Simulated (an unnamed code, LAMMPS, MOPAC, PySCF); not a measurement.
## How well does each level of theory give the lattice constant a of zinc-blende InP?

Reference value: 5.858 Å (measured, static lattice: zero-point anharmonic expansion removed; as tabulated in Mejia-Rodriguez and Trickey (2018), arXiv:1807.09216).

```tsv
level (code)	value (Å)	error (%)
Vashishta InP.vashishta (LAMMPS)	5.868	+0.17
MNDO semi-empirical Hartree-Fock (MOPAC)	5.545	-5.34
LDA (unnamed code)	5.827	-0.53
PBE (unnamed code)	5.959	+1.72
PBE-D3(BJ) (unnamed code)	5.894	+0.61
r²SCAN-D4 (unnamed code)	5.888	+0.51
B3LYP (VWN-RPA form) (unnamed code)	5.985	+2.17
Hartree–Fock (unnamed code)	5.979	+2.07
MP2 (PySCF)	5.966 ± 0.02	+1.84
```

Of the ranked levels Vashishta InP.vashishta (+0.17 %) comes nearest. Among them MNDO semi-empirical Hartree-Fock (MOPAC) (-5.34 %) misses by most. Of the ranked levels only Vashishta InP.vashishta lands within 0.3 %.

A ± on a computed value is a rough bar: the spread of its extrapolation, a floor set from checks against published values, or a statistical error. MNDO semi-empirical Hartree-Fock (MOPAC): the method was fitted mainly to molecules. MNDO semi-empirical Hartree-Fock (MOPAC): the run uses a supercell at the zone centre in place of a k mesh. MP2 (PySCF): the In 4d shell is left out of the correlation, and the bar doesn't cover what that or the pseudopotentials change, so the miss isn't that of MP2 alone. Cutoffs and k meshes differ between the levels. The unnamed code's density-functional and Hartree–Fock values are scalar-relativistic unless marked +SOC, with PAW data made under PBE.

Empirical potentials (Vashishta InP.vashishta) are fitted to chosen data: where that held the value shown, agreement is built in, and what lay outside the fit can be far off.

Differences are worked out from the printed values.

The unnamed code is an electronic-structure program.
